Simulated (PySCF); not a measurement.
**C2H4: a look at the electrons**

Aim: take C2H4 and analyse its density (charges, bond critical points, surface potential), compute its lowest excited states and measure its response to a uniform field.

The runs use PySCF 2.14.0; levels as typed in each script, gas phase, geometry from GFN2-xTB.

**Experimental background.**

Ethylene is a planar molecule of D₂h symmetry, its two CH₂ groups joined by a σ and a π bond, and the spin–spin couplings map this framework. They were measured by ¹³C NMR on gaseous, doubly enriched ¹³C₂H₄ at room temperature and extrapolated to zero density. The one-bond couplings are ¹J(C,C) = 67.92 ± 0.02 Hz and ¹J(C,H) = 156.03 ± 0.02 Hz, and ²J(C,H) is −2.55 Hz [1]. Between protons the coupling is 2.53 Hz within a CH₂ group, 11.81 Hz cis and 19.18 Hz trans across the double bond, each ± 0.02 Hz [1]. The absolute shieldings of the isolated molecule, referenced to external liquid TMS, are 64.367 ± 0.003 ppm for ¹³C and 25.462 ± 0.002 ppm for ¹H [1].

The molecular symmetry divides the vibrations into infrared-active and infrared-inactive sets. Gas-phase fundamentals quoted from earlier work include the active modes ν₇ (CH₂ wag) at 949.3, ν₁₂ (CH₂ scissoring) at 1443.5, ν₁₁ (CH stretch) at 2988.7 and ν₉ (CH stretch) at 3105.5 cm⁻¹, and the inactive ν₈ at 943 and ν₃ (scissoring) at 1342 cm⁻¹ [4]. Anharmonicity is decisive for the CH stretches, whose harmonic wavenumbers lie higher by roughly 150 cm⁻¹.

Condensed surroundings move these bands unevenly. For ethylene held in a type I clathrate hydrate at 6 K, tentative assignments put ν₇ at 949.54, a component of ν₁₂ at 1434.79, ν₁₁ at 2974.33 and ν₉ at 3090.16 cm⁻¹ [4]. The wag is thus almost unmoved, while the CH stretches fall by 14–15 cm⁻¹. Bands tentatively given to ν₈ (937.25), ν₄ (1023.79), ν₆ (1222.66) and ν₃ (1338.13 cm⁻¹) also appear there [4], presumably because the water cage lowers the symmetry. Ethylene formed by adding hydrogen atoms to C₂H₂ ice at 10 K shows ν₇ at 956 and ν₁₂ at 1437 cm⁻¹ in reflection–absorption spectra [3]; the wag is here about 7 cm⁻¹ above its gas value.

Ethylene gas flowing in argon over activated carbon gave bands at 950, 1420, 2970 and 3129 cm⁻¹ [5]. The first agrees with ν₇. The others lie 19–24 cm⁻¹ from the nearest infrared-active gas-phase fundamentals listed here, possibly because they mark maxima of rotational envelopes, and are doubtful as band origins.

The π electrons give rise to the first strong absorption in the vacuum ultraviolet. At 1 mbar, ethylene gas shows a doublet with peaks at 172.8 and 174.1 nm [6], or 7.1–7.2 eV. The peaks stand on a continuum, and added argon shifts them to the red [6]. They fall where the π→3s Rydberg transition is known to begin, overlapping the broad π→π* band, so neither is a vertical π→π* energy.

Although it has no dipole moment, the neutral molecule binds a positron: resonant annihilation in low-pressure gas gives a binding energy of 20 ± 10 meV, the wide error bar reflecting additional uncertainties in the measurement [2].

Sources

[1] "Gas-Phase Studies of NMR Shielding and Indirect Spin–Spin Coupling in 13C-Enriched Ethane and Ethylene" (2024, doi:10.3390/molecules29184460)
[2] "Effect of chlorination on positron binding to hydrocarbons: experiment and theory" (2021, arXiv:2104.05338)
[3] "Formation of complex molecules in translucent clouds: Acetaldehyde, vinyl alcohol, ketene, and ethanol via nonenergetic processing of C2H2 ice" (2020, arXiv:2002.06971)
[4] "Infrared spectroscopy of clathrate hydrates for planetary science: the ethylene case" (2021, arXiv:2104.07107)
[5] "Ethylene Elimination Using Activated Carbons Obtained from Baru (Dipteryx alata vog.) Waste and Impregnated with Copper Oxide" (2024, doi:10.3390/molecules29122717)
[6] "Absorption spectroscopy of xenon and ethylene-noble gas mixtures at high pressure: Towards Bose-Einstein condensation of vacuum ultraviolet photons" (2016, arXiv:1608.00502)

The runs below aren't set against these values.

### 1 The system as given

SMILES `C=C`, 6 atoms, charge 0, spin multiplicity 1.

Bond lengths: C1–C2 1.316 Å, C1–H3 1.078 Å, C1–H4 1.078 Å, C2–H5 1.078 Å, C2–H6 1.078 Å. Angles: C2–C1–H3 122.0°, C2–C1–H4 122.0°, H3–C1–H4 116.0°, C1–C2–H5 122.0°, C1–C2–H6 122.0°, H5–C2–H6 116.0°.

As a file:

```tsv
atom	x (Å)	y (Å)	z (Å)
C1	-0.65817	0.00000	0.00000
C2	0.65817	0.00000	0.00000
H3	-1.22935	-0.91399	0.00000
H4	-1.22935	0.91401	0.00000
H5	1.22935	0.91401	0.00000
H6	1.22935	-0.91399	0.00000
```

### 2 Density, bond paths and surface potential (CAM-B3LYP/def2-svp)

input.py

```python
import numpy as np
from pyscf import gto, scf, dft
from pyscf.scf import atom_ks, atom_hf
from scipy.linalg import block_diag

def solve(mol, dm0=None, hcore=None):
    mf = (dft.UKS if mol.spin else dft.RKS)(mol, xc='camb3lyp')
    mf.grids.level = 3
    mf = mf.density_fit(auxbasis='def2-universal-jkfit')
    mf.conv_tol, mf.max_cycle = 1e-8, 80
    if hcore is not None:
        mf.get_hcore = lambda *args: hcore
    mf.kernel(dm0)
    if not mf.converged:
        mf = mf.newton().run(mf.mo_coeff, mf.mo_occ, max_cycle=30)
    assert mf.converged, 'SCF not converged'
    return mf

mol = gto.M(atom='''
C     -0.65817     0.00000     0.00000
C      0.65817     0.00000     0.00000
H     -1.22935    -0.91399     0.00000
H     -1.22935     0.91401     0.00000
H      1.22935     0.91401     0.00000
H      1.22935    -0.91399     0.00000
''', basis='def2-svp', charge=0, spin=0, verbose=4)
mf = solve(mol)
mf.analyze()
# spherically averaged free atoms, for the promolecule
atm = atom_ks.get_atm_nrks(mol, xc='camb3lyp')
pro = block_diag(*[(atm[a[0]][2] * atm[a[0]][3]) @ atm[a[0]][2].T for a in mol._atom])
np.savez('result.npz', e=mf.e_tot, c=mf.mo_coeff, occ=mf.mo_occ, eps=mf.mo_energy, pro=pro, dip=mf.dip_moment(verbose=0), s2=mf.spin_square()[0])
```

The run is started by

```bash
> OMP_NUM_THREADS=1 python input.py
```

What it wrote:

```text
[ENV] PYSCF_TMPDIR <dir>
[ENV] PYSCF_MAX_MEMORY 1375
[INPUT] verbose = 4
[INPUT] num. atoms = 6
[INPUT] num. electrons = 16
[INPUT] charge = 0
[INPUT] spin (= nelec alpha-beta = 2S) = 0
[INPUT] symmetry False subgroup None
[INPUT] Mole.unit = angstrom
[INPUT] Symbol           X                Y                Z      unit          X                Y                Z       unit  Magmom
[INPUT]  1 C     -0.658170000000   0.000000000000   0.000000000000 AA   -1.243761043405   0.000000000000   0.000000000000 Bohr   0.0
[INPUT]  2 C      0.658170000000   0.000000000000   0.000000000000 AA    1.243761043405   0.000000000000   0.000000000000 Bohr   0.0
[INPUT]  3 H     -1.229350000000  -0.913990000000   0.000000000000 AA   -2.323134811234  -1.727190780591   0.000000000000 Bohr   0.0
[INPUT]  4 H     -1.229350000000   0.914010000000   0.000000000000 AA   -2.323134811234   1.727228575114   0.000000000000 Bohr   0.0
[INPUT]  5 H      1.229350000000   0.914010000000   0.000000000000 AA    2.323134811234   1.727228575114   0.000000000000 Bohr   0.0
[INPUT]  6 H      1.229350000000  -0.913990000000   0.000000000000 AA    2.323134811234  -1.727190780591   0.000000000000 Bohr   0.0

nuclear repulsion = 33.6665402470386
number of shells = 24
number of NR pGTOs = 76
number of NR cGTOs = 48
basis = def2-svp
ecp = {}

******** <class 'pyscf.df.df_jk.DFRKS'> ********
method = DFRKS
initial guess = minao
damping factor = 0
level_shift factor = 0
DIIS = <class 'pyscf.scf.diis.CDIIS'>
diis_start_cycle = 1
diis_space = 8
diis_damp = 0
SCF conv_tol = 1e-08
SCF conv_tol_grad = None
SCF max_cycles = 80
direct_scf = False
XC library pyscf.dft.libxc version 7.0.0
    S. Lehtola, C. Steigemann, M. J.T. Oliveira, and M. A.L. Marques.,  SoftwareX 7, 1–5 (2018)
XC functionals = camb3lyp
    T. Yanai, D. P. Tew, and N. C. Handy.,  Chem. Phys. Lett. 393, 51 (2004)
radial grids:
    Treutler-Ahlrichs [JCP 102, 346 (1995); DOI:10.1063/1.469408] (M4) radial grids

becke partition: Becke, JCP 88, 2547 (1988); DOI:10.1063/1.454033
pruning grids: <function nwchem_prune at 0x7aa677c5f600>
grids dens level: 3
symmetrized grids: False
atomic radii adjust function: <function treutler_atomic_radii_adjust at 0x7aa677c5fba0>
small_rho_cutoff = 0
Set gradient conv threshold to 0.0001
Initial guess from minao.
tot grids = 67472
******** <class 'pyscf.df.df.DF'> ********
auxbasis = def2-universal-jkfit
******** <class 'pyscf.df.df.DF'> ********
auxbasis = auxmol.basis = def2-universal-jkfit
init E= -78.5180902941891
  HOMO = -0.327271092909452  LUMO = -0.0440887318380168  gap/eV = 7.70578
cycle= 1 E= -78.4642510908032  delta_E= 0.0538  |g|= 0.189  |ddm|= 2.26
  HOMO = -0.302538152593737  LUMO = 0.0913242403972383  gap/eV = 10.71754
cycle= 2 E= -78.4701404120166  delta_E= -0.00589  |g|= 0.132  |ddm|= 0.287
  HOMO = -0.340692873565141  LUMO = 0.0615593940148447  gap/eV = 10.94584
cycle= 3 E= -78.4747582481685  delta_E= -0.00462  |g|= 0.0093  |ddm|= 0.119
  HOMO = -0.338269177210803  LUMO = 0.0639690009682248  gap/eV = 10.94546
cycle= 4 E= -78.4747892066385  delta_E= -3.1e-05  |g|= 0.000852  |ddm|= 0.0117
  HOMO = -0.338373970614463  LUMO = 0.0637604137823407  gap/eV = 10.94263
cycle= 5 E= -78.4747894541445  delta_E= -2.48e-07  |g|= 0.000124  |ddm|= 0.00126
  HOMO = -0.338347053533757  LUMO = 0.0637824533246572  gap/eV = 10.94250
cycle= 6 E= -78.4747894619596  delta_E= -7.82e-09  |g|= 1.05e-05  |ddm|= 0.000245
  HOMO = -0.338343598473176  LUMO = 0.0637854330472889  gap/eV = 10.94249
Extra cycle  E= -78.4747894620265  delta_E= -6.68e-11  |g|= 2.38e-06  |ddm|= 2.61e-05
converged SCF energy = -78.4747894620265
**** SCF Summaries ****
Total Energy =                         -78.474789462026465
Nuclear Repulsion Energy =              33.666540247038640
One-electron Energy =                 -170.750800054700505
Two-electron Energy =                   58.609470345635401
Two-electron Coulomb Energy =           70.849864213069523
DFT Exchange-Correlation Energy =      -12.240393867434122
HOMO-LUMO gap [eV] =                    10.942488306552104
**** MO energy ****
MO #1   energy= -10.2572735806776  occ= 2
MO #2   energy= -10.2564513902925  occ= 2
MO #3   energy= -0.836651483145006 occ= 2
MO #4   energy= -0.648745471912641 occ= 2
MO #5   energy= -0.539924725366711 occ= 2
MO #6   energy= -0.491342014357539 occ= 2
MO #7   energy= -0.416900796417437 occ= 2
MO #8   energy= -0.338343598473176 occ= 2
MO #9   energy= 0.0637854330472889 occ= 0
MO #10  energy= 0.13142123501785   occ= 0
MO #11  energy= 0.152330356972498  occ= 0
MO #12  energy= 0.164613832880011  occ= 0
MO #13  energy= 0.232729365204372  occ= 0
MO #14  energy= 0.385390267157931  occ= 0
MO #15  energy= 0.447914370081274  occ= 0
MO #16  energy= 0.492971217245902  occ= 0
MO #17  energy= 0.500088575950446  occ= 0
MO #18  energy= 0.545121548130718  occ= 0
MO #19  energy= 0.618600414427465  occ= 0
MO #20  energy= 0.638084164453129  occ= 0
MO #21  energy= 0.720992385068451  occ= 0
MO #22  energy= 0.736385734212031  occ= 0
MO #23  energy= 0.738543340398335  occ= 0
MO #24  energy= 0.762691952968876  occ= 0
MO #25  energy= 0.892096071849657  occ= 0
MO #26  energy= 1.11097128197042   occ= 0
MO #27  energy= 1.24572380801706   occ= 0
MO #28  energy= 1.31159095394736   occ= 0
MO #29  energy= 1.34403025233713   occ= 0
MO #30  energy= 1.66452578799253   occ= 0
MO #31  energy= 1.70687809676401   occ= 0
MO #32  energy= 1.71257474123372   occ= 0
MO #33  energy= 1.78062076117323   occ= 0
MO #34  energy= 1.82849070399194   occ= 0
MO #35  energy= 1.85185812247027   occ= 0
MO #36  energy= 1.894701172193     occ= 0
MO #37  energy= 2.00657190554976   occ= 0
MO #38  energy= 2.14431320245791   occ= 0
MO #39  energy= 2.24686863323482   occ= 0
MO #40  energy= 2.32915921919862   occ= 0
MO #41  energy= 2.4777160576287    occ= 0
MO #42  energy= 2.48417128768023   occ= 0
MO #43  energy= 2.57550049935173   occ= 0
MO #44  energy= 2.78136705334543   occ= 0
MO #45  energy= 2.88608867562593   occ= 0
MO #46  energy= 2.92990065721145   occ= 0
MO #47  energy= 3.15758556650981   occ= 0
MO #48  energy= 3.44299490698277   occ= 0
 ** Mulliken pop on meta-lowdin orthogonal AOs  **
 ** Mulliken pop  **
pop of  0 C 1s            1.99986
pop of  0 C 2s            0.98904
pop of  0 C 3s            0.00540
pop of  0 C 2px           1.08584
pop of  0 C 2py           1.10472
pop of  0 C 2pz           0.99768
pop of  0 C 3px           0.00941
pop of  0 C 3py           0.00691
pop of  0 C 3pz           0.00114
pop of  0 C 3dxy          0.00144
pop of  0 C 3dyz          0.00000
pop of  0 C 3dz^2         0.00140
pop of  0 C 3dxz          0.00081
pop of  0 C 3dx2-y2       0.00183
pop of  1 C 1s            1.99986
pop of  1 C 2s            0.98904
pop of  1 C 3s            0.00540
pop of  1 C 2px           1.08584
pop of  1 C 2py           1.10472
pop of  1 C 2pz           0.99768
pop of  1 C 3px           0.00941
pop of  1 C 3py           0.00691
pop of  1 C 3pz           0.00114
pop of  1 C 3dxy          0.00144
pop of  1 C 3dyz          0.00000
pop of  1 C 3dz^2         0.00140
pop of  1 C 3dxz          0.00081
pop of  1 C 3dx2-y2       0.00183
pop of  2 H 1s            0.88772
pop of  2 H 2s            0.00802
pop of  2 H 2px           0.00036
pop of  2 H 2py           0.00097
pop of  2 H 2pz           0.00018
pop of  3 H 1s            0.88773
pop of  3 H 2s            0.00802
pop of  3 H 2px           0.00036
pop of  3 H 2py           0.00097
pop of  3 H 2pz           0.00018
pop of  4 H 1s            0.88773
pop of  4 H 2s            0.00802
pop of  4 H 2px           0.00036
pop of  4 H 2py           0.00097
pop of  4 H 2pz           0.00018
pop of  5 H 1s            0.88772
pop of  5 H 2s            0.00802
pop of  5 H 2px           0.00036
pop of  5 H 2py           0.00097
pop of  5 H 2pz           0.00018
 ** Mulliken atomic charges  **
charge of    0C =     -0.20550
charge of    1C =     -0.20550
charge of    2H =      0.10275
charge of    3H =      0.10275
charge of    4H =      0.10275
charge of    5H =      0.10275
Dipole moment(X, Y, Z, Debye):  0.00000, -0.00001,  0.00000
Spherically averaged atomic KS for {'H', 'C'}

******** <class 'pyscf.scf.atom_ks.AtomSphAverageRKS'> ********
method = AtomSphAverageRKS
initial guess = vsap
damping factor = 0
level_shift factor = 0
diis_start_cycle = 1
diis_space = 12
SCF conv_tol = 1e-09
SCF conv_tol_grad = None
SCF max_cycles = 50
direct_scf = True
direct_scf_tol = 1e-13
XC library pyscf.dft.libxc version 7.0.0
    S. Lehtola, C. Steigemann, M. J.T. Oliveira, and M. A.L. Marques.,  SoftwareX 7, 1–5 (2018)
XC functionals = camb3lyp
    T. Yanai, D. P. Tew, and N. C. Handy.,  Chem. Phys. Lett. 393, 51 (2004)
radial grids:
    Treutler-Ahlrichs [JCP 102, 346 (1995); DOI:10.1063/1.469408] (M4) radial grids

becke partition: Becke, JCP 88, 2547 (1988); DOI:10.1063/1.454033
pruning grids: <function nwchem_prune at 0x7aa677c5f600>
grids dens level: 3
symmetrized grids: False
atomic radii adjust function: <function treutler_atomic_radii_adjust at 0x7aa677c5fba0>
User specified grid scheme (100, 434)
small_rho_cutoff = 0
Set gradient conv threshold to 3.16228e-05
tot grids = 24752
init E= -3.90767315281565
cycle= 1 E= -3.92405519573264  delta_E= -0.0164  |g|=    0  |ddm|= 0.523
cycle= 2 E= -3.92730958128287  delta_E= -0.00325  |g|=    0  |ddm|= 0.18
cycle= 3 E= -3.92808853110552  delta_E= -0.000779  |g|=    0  |ddm|= 0.0993
cycle= 4 E= -3.92827329549709  delta_E= -0.000185  |g|=    0  |ddm|= 0.0467
cycle= 5 E= -3.92831776749298  delta_E= -4.45e-05  |g|=    0  |ddm|= 0.0232
cycle= 6 E= -3.92832840829713  delta_E= -1.06e-05  |g|=    0  |ddm|= 0.0113
cycle= 7 E= -3.92833096217617  delta_E= -2.55e-06  |g|=    0  |ddm|= 0.00554
cycle= 8 E= -3.92833157421998  delta_E= -6.12e-07  |g|=    0  |ddm|= 0.00271
cycle= 9 E= -3.92833172100511  delta_E= -1.47e-07  |g|=    0  |ddm|= 0.00133
cycle= 10 E= -3.9283317561957  delta_E= -3.52e-08  |g|=    0  |ddm|= 0.000651
cycle= 11 E= -3.92833176463385  delta_E= -8.44e-09  |g|=    0  |ddm|= 0.000319
cycle= 12 E= -3.92833176665704  delta_E= -2.02e-09  |g|=    0  |ddm|= 0.000156
cycle= 13 E= -3.92833176728274  delta_E= -6.26e-10  |g|=    0  |ddm|= 4.41e-05
Extra cycle  E= -3.92833176729212  delta_E= -9.38e-12  |g|=    0  |ddm|= 1.06e-05
Atomic HF for atom  C  converged. SCF energy = -3.92833176729212

******** <class 'pyscf.scf.atom_ks.AtomSphAverageRKS'> ********
method = AtomSphAverageRKS
initial guess = vsap
damping factor = 0
level_shift factor = 0
diis_start_cycle = 1
diis_space = 12
SCF conv_tol = 1e-09
SCF conv_tol_grad = None
SCF max_cycles = 50
direct_scf = True
direct_scf_tol = 1e-13
XC library pyscf.dft.libxc version 7.0.0
    S. Lehtola, C. Steigemann, M. J.T. Oliveira, and M. A.L. Marques.,  SoftwareX 7, 1–5 (2018)
XC functionals = camb3lyp
    T. Yanai, D. P. Tew, and N. C. Handy.,  Chem. Phys. Lett. 393, 51 (2004)
radial grids:
    Treutler-Ahlrichs [JCP 102, 346 (1995); DOI:10.1063/1.469408] (M4) radial grids

becke partition: Becke, JCP 88, 2547 (1988); DOI:10.1063/1.454033
pruning grids: <function nwchem_prune at 0x7aa677c5f600>
grids dens level: 3
symmetrized grids: False
atomic radii adjust function: <function treutler_atomic_radii_adjust at 0x7aa677c5fba0>
User specified grid scheme (100, 434)
small_rho_cutoff = 0
Set gradient conv threshold to 3.16228e-05
tot grids = 26240
init E= 33.2612699558231
cycle= 1 E= 33.2550203463241  delta_E= -0.00625  |g|=    0  |ddm|= 0.183
cycle= 2 E= 33.2550191115309  delta_E= -1.23e-06  |g|=    0  |ddm|= 0.00255
cycle= 3 E= 33.2550191108235  delta_E= -7.07e-10  |g|=    0  |ddm|= 6.1e-05
Extra cycle  E= 33.2550191108231  delta_E= -3.98e-13  |g|=    0  |ddm|= 1.45e-06
Atomic HF for atom  H  converged. SCF energy = 33.2550191108231
```

It took 2.5 s on 1 thread of Intel Xeon Platinum 8488C (Sapphire Rapids), shared host; peak memory 0.24 GiB.

The free atoms at the end serve only for the promolecule density; their printed energies are not used.

### 3 What the saved matrices give

Deformation density: the molecule less spherical free atoms.

C1–C2: +0.74 e/Å³ at the bond critical point (bond length 1.32 Å, Mayer order 2.1). C1–H3, C2–H6, C1–H4 and C2–H5: +0.73 e/Å³ at the bond critical point (bond length 1.08 Å, Mayer order 1.0). In all, 1.3 electrons are displaced relative to the promolecule.

The highest Hirshfeld charge is on H3, H4, H5 and H6 (+0.05 e), the lowest on C1 and C2 (−0.09 e).

Topology of the density (QTAIM).

6 nuclei, 5 bond, 0 ring and 0 cage critical points: 6 − 5 + 0 − 0 = 1, as the Poincaré–Hopf relation requires.

```csv
bond,length (Å),ρ (a.u.),∇²ρ (a.u.),ε,H (a.u.)
C1–C2,1.316,0.351,−0.98,0.41,−0.387
C1–H3 (×4),1.078,0.283,−1.10,0.01,−0.314
```

Shared-shell (covalent): ρ = 0.351, ∇²ρ = −0.98, H = −0.387 a.u. Its ellipticity of 0.41 shows that the density isn't cylindrical about the bond, as in a π bond or a strained ring.

On the 0.001 a.u. surface of the density.

Highest: 0.47 V, 1.3 Å from H3, and at symmetry-equivalent points. Lowest: −0.62 V, off the C1–C2 bond (2.2 Å from its atoms), and at symmetry-equivalent points.

About 57 Å³; the dipole moment is 0.0 D.

[end of part 1 of 3]
